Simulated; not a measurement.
According to PBE (plane waves, PAW), SiC in the 4H polytype structure (P6_3mc) relaxes to a = 3.094 Å, c = 10.129 Å. Si on 2b has 4 nearest neighbours from 1.90 Å (tetrahedral); Si on 2a has 4 nearest neighbours from 1.89 Å (tetrahedral); C on 2b has 4 nearest neighbours from 1.89 Å (tetrahedral); C on 2a has 4 nearest neighbours from 1.90 Å (tetrahedral). Its formation energy from the elements is -0.20 eV/atom, with no fitted shifts.

The Kohn–Sham gap is 2.22 eV (indirect). The valence maximum lies at Γ and the conduction minimum at M (3 equivalent valleys). The electron mass is 0.28, 0.31, 0.57 mₑ (principal values).

The bulk modulus is 213 GPa.

Measured, for comparison: gap (eV) 3.26 [temperature not stated; as given in Daiki Deguchi, Kazunori Sato, Hiori Kino et al., Japanese Journal of Applied Physics (2016), arXiv:1512.06930] against 2.22. The calculation is for a static lattice.

The PBE relaxation kept the symmetry of its start. The references are the lowest solids computed at this level, not always the standard phases.

Potentials: the earlier of the program's two PAW sets.
